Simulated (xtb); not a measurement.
# GFN2-xTB run of C3H4 (propyne)

Aim: the harmonic vibrations of C3H4 (propyne). 

The results are computed with xtb 6.7.1 later snapshot.

1 further run of the same task is left out (set aside as unsound or not needed).

**Experimental background.**

NIST CCCBDB quotes, for the gas: dipole moment 0.78 D; mean polarisability 37.45 bohr³.

The results are compared with them further down.

### Step 1. The system as given

C3H4 has 7 atoms, charge 0, and is taken as a singlet. SMILES: `C#CC`. The shape was relaxed beforehand at GFN2-xTB.

Bond lengths: C1–C2 1.196 Å, C2–C3 1.446 Å, C1–H4 1.049 Å, C3–H5 1.090 Å, C3–H6 1.090 Å, C3–H7 1.090 Å. Angles: C1–C2–C3 180.0°, C2–C1–H4 180.0°, C2–C3–H5 110.0°, C2–C3–H6 110.0°, C2–C3–H7 110.0°, H5–C3–H6 109.0°, H5–C3–H7 109.0°, H6–C3–H7 109.0°.

### Step 2. Vibrational wavenumbers at GFN2-xTB

File .CHRG:

```
0
```

File .UHF:

```
0
```

File mol.xyz:

```xyz
7

C     -1.339223    -0.665587    -0.787315
C     -0.391432    -0.194437    -0.230169
C      0.753995     0.374721     0.443286
H     -2.170040    -1.078512    -1.275846
H      1.250255     1.092994    -0.208981
H      0.435994     0.883251     1.353184
H      1.460470    -0.412429     0.705841
```

Started as:

```
$ xtb mol.xyz --hess --raman --ptb -P 1 > out.txt 2> xtb.err
```

Output:

```text
* xtb version 6.7.1
[...]
          :  # basis functions                  16          :
[...]
          :  # electrons                        16          :
[...]
          :  Hamiltonian                  GFN2-xTB          :
[...]
          :  net charge                          0          :
          :  unpaired electrons                  0          :
[...]
   *** convergence criteria satisfied after 9 iterations ***
[...]
         ::                     SUMMARY                     ::
         :::::::::::::::::::::::::::::::::::::::::::::::::::::
         :: total energy              -8.382910328725 Eh    ::
         :: gradient norm              0.000066578794 Eh/a0 ::
         :: HOMO-LUMO gap              7.079540152374 eV    ::
         ::.................................................::
         :: SCC energy                -8.594203538507 Eh    ::
         :: -> isotropic ES            0.002872233269 Eh    ::
         :: -> anisotropic ES          0.000538683527 Eh    ::
         :: -> anisotropic XC          0.011020694866 Eh    ::
         :: -> dispersion             -0.002197540874 Eh    ::
         :: repulsion energy           0.211293209782 Eh    ::
         :: add. restraining           0.000000000000 Eh    ::
         :: total charge               0.000000000000 e     ::
         :::::::::::::::::::::::::::::::::::::::::::::::::::::
[...]
         8        2.0000           -0.3998486             -10.8804 (HOMO)
         9                         -0.1396802              -3.8009 (LUMO)
[...]
     #   Z          covCN         q      C6AA      α(0)
     1   6          1.909    -0.119    34.418     9.475
     2   6          1.960    -0.024    31.703     9.093
     3   6          3.753    -0.087    22.221     6.722
     4   1          0.928     0.069     2.098     2.265
     5   1          0.925     0.054     2.276     2.359
     6   1          0.925     0.054     2.276     2.359
     7   1          0.925     0.054     2.276     2.359
[...]
     #   Z sym  total        # sym  WBO       # sym  WBO       # sym  WBO
 ---------------------------------------------------------------------------
     1   6      3.975 --     2      2.896     4      0.973
     2   6      3.979 --     1      2.896     3      1.067
     3   6      3.997 --     2      1.067     5      0.965     6      0.965
Molecule has the following symmetry elements: (C3) 3*(sigma)
It seems to be the C3v point group
                             7      0.965
     4   1      0.995 --     1      0.973
     5   1      0.997 --     3      0.965
     6   1      0.997 --     3      0.965
     7   1      0.997 --     3      0.965
 ---------------------------------------------------------------------------
[...]
molecular dipole:
                 x           y           z       tot (Debye)
 q only:        0.230       0.114       0.135
   full:        0.241       0.120       0.142       0.774
molecular quadrupole (traceless):
[...]
 projected vibrational frequencies (cm⁻¹)
eigval :       -0.00    -0.00    -0.00    -0.00     0.00     0.00
eigval :      296.17   296.20   644.80   644.85   996.92  1033.36
eigval :     1033.37  1387.88  1455.73  1455.74  2304.06  3004.35
eigval :     3004.36  3011.46  3401.74
 reduced masses (amu)
    1:      1.27    2:      5.32    3:      3.71    4:      4.22    5:      3.39    6:      2.50
    7:      4.42    8:      4.42    9:      1.13   10:      1.13   11:      3.92   12:      1.35
   13:      1.35   14:      1.26   15:      1.05   16:      1.05   17:      6.04   18:      1.09
[...]
         ::                  THERMODYNAMIC                  ::
         :::::::::::::::::::::::::::::::::::::::::::::::::::::
         :: total free energy          -8.351577446309 Eh   ::
         ::.................................................::
         :: total energy               -8.382910328742 Eh   ::
         :: zero point energy           0.054609873291 Eh   ::
         :: G(RRHO) w/o ZPVE           -0.023276990858 Eh   ::
         :: G(RRHO) contrib.            0.031332882433 Eh   ::
         :::::::::::::::::::::::::::::::::::::::::::::::::::::
[...]
          | TOTAL ENERGY               -8.382910328742 Eh   |
          | TOTAL ENTHALPY             -8.323278178691 Eh   |
          | TOTAL FREE ENERGY          -8.351577446309 Eh   |
          | GRADIENT NORM               0.000067204192 Eh/α |
[...]
```

Standard error:

```text
normal termination of xtb
```

It took 1.1 s on 1 thread of Arm Neoverse N1, shared host.

### Step 3. What came out

Level: GFN2-xTB.

| quantity | value |
| --- | --- |
| total energy | -8.38291 Eh |
| dipole moment | 0.77 D |
| HOMO energy | -10.88 eV |
| LUMO energy | -3.80 eV |
| HOMO–LUMO gap | 7.08 eV |
| dispersion energy | -5.77 kJ/mol |
| mean polarisability (D4 model) | 34.6 bohr³ |
| lowest harmonic wavenumber | 296 cm⁻¹ |
| highest harmonic wavenumber | 3402 cm⁻¹ |
| zero-point energy | 143.4 kJ/mol |

What this shows: All 15 modes are real, so the shape is a minimum at this level. The measured dipole moment is 0.78 D (NIST CCCBDB); the computed value is within 0.01 D. Experiment gives 37.5 bohr³ for the mean polarisability (NIST CCCBDB), so the computed value is 2.8 bohr³ (8 %) too low.
